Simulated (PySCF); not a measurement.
**Computed and published core binding energies of `N#[N+][O-]`**

Measured values to reproduce (core binding energies): N 1s of N1 408.71 eV [2]; N 1s of N1 408.71 eV [3]; N 1s of N2 (atom 2) 412.59 eV [2]; N 1s of N2 412.59 eV [3]; O 1s of O3 541.42 eV [2]; O 1s of O3 541.42 eV [3]. Sources and the comparison follow the method.

Species: N2O.
Cartesian coordinates in Å at the GFN2-xTB level; atoms count from 1:
```
atom  x, y, z in Å
N1    -1.117    0.103   -0.006
N2    -0.011    0.103   -0.004
O3     1.139    0.103   -0.003
```

Level of theory: PySCF 2.14.0, delta-SCF UKS SCAN, pcX-2 on the ionised atom, pcseg-1 elsewhere, spin-free X2C. Each binding energy is the total energy of the core-ionised species, with the hole localised on one atom, minus that of the ground state; both are solved self-consistently, so orbital relaxation is included.

| atom | environment | level | this calculation (eV) | reference (eV) | difference (eV) | source |
| --- | --- | --- | --- | --- | --- | --- |
| N1 | nitrogen bonded to N | N 1s | 408.41 | 408.70 | -0.29 | [1] |
| N1 | nitrogen bonded to N | N 1s | 408.41 | 408.71 | -0.30 | [2] |
| N1 | nitrogen bonded to N | N 1s | 408.41 | 408.71 | -0.30 | [3] |
| N1 | nitrogen bonded to N | N 1s | 408.41 | 408.92 | -0.51 | [4] |
| N1 | nitrogen bonded to N | N 1s | 408.41 | 410.39 | -1.98 | [5] |
| N2 | nitrogen bonded to N and O | N 1s | 412.72 | 412.59 | +0.13 | [2] |
| N2 | nitrogen bonded to N and O | N 1s | 412.72 | 412.59 | +0.13 | [3] |
| N2 | nitrogen bonded to N and O | N 1s | 412.72 | 412.60 | +0.12 | [1] |
| N2 | nitrogen bonded to N and O | N 1s | 412.72 | 412.81 | -0.09 | [4] |
| N2 | nitrogen bonded to N and O | N 1s | 412.72 | 414.22 | -1.50 | [5] |
| O3 | oxygen bonded to N | O 1s | 541.66 | 541.42 | +0.24 | [2] |
| O3 | oxygen bonded to N | O 1s | 541.66 | 541.42 | +0.24 | [3] |
| O3 | oxygen bonded to N | O 1s | 541.66 | 541.44 | +0.22 | [1] |
| O3 | oxygen bonded to N | O 1s | 541.66 | 541.65 | +0.01 | [4] |
| O3 | oxygen bonded to N | O 1s | 541.66 | 543.36 | -1.70 | [5] |

[1] computed, CVS-FCI/ACVTZ, gas; Reference energies for non-relativistic core ionization potentials, arXiv:2604.05920 Note: vertical, non-relativistic; basis ACVTZ (aug-cc-pCVXZ family as the paper defines it).
[2] measured, gas; Reference energies for non-relativistic core ionization potentials, arXiv:2604.05920
[3] measured, gas; Zheng, Zhang, Jin, Southworth, Cheng, Phys. Chem. Chem. Phys. 2022, 24, 13587
[4] computed, CVS-ΔCCSD(T)+ΔCVS, SFX2C-1e, CBS(cc-pCVXZ, X=T,Q,5), gas; Zheng, Zhang, Jin, Southworth, Cheng, Phys. Chem. Chem. Phys. 2022, 24, 13587
[5] computed, CVS-FCI/ACVDZ, gas; Reference energies for non-relativistic core ionization potentials, arXiv:2604.05920 Note: vertical, non-relativistic; basis ACVDZ (aug-cc-pCVXZ family as the paper defines it).

Question: How far is it from the measured entries?

Answer: Over the 3 different measured values (3 distinct lines) the mean signed difference is +0.02 eV, the mean unsigned one 0.22 eV and the largest 0.30 eV; the computed references in the table aren't counted. The calculation is vertical and has no vibrational structure, and measured positions depend on the energy calibration.

The listed N 1s values span 4.31 eV, from N1 (bonded to N (triple bond)) to N2 (bonded to O and N (triple bond)). Summing the Pauling electronegativity differences to the bonded atoms, each weighted by its formal bond order, gives 0.00 for the lowest site and +0.40 for the highest.

Geometry: GFN2-xTB; no solvent, vibrations or thermal averaging.

The run took 2.8 s on one thread, Arm Neoverse V2, no GPU, shared host.
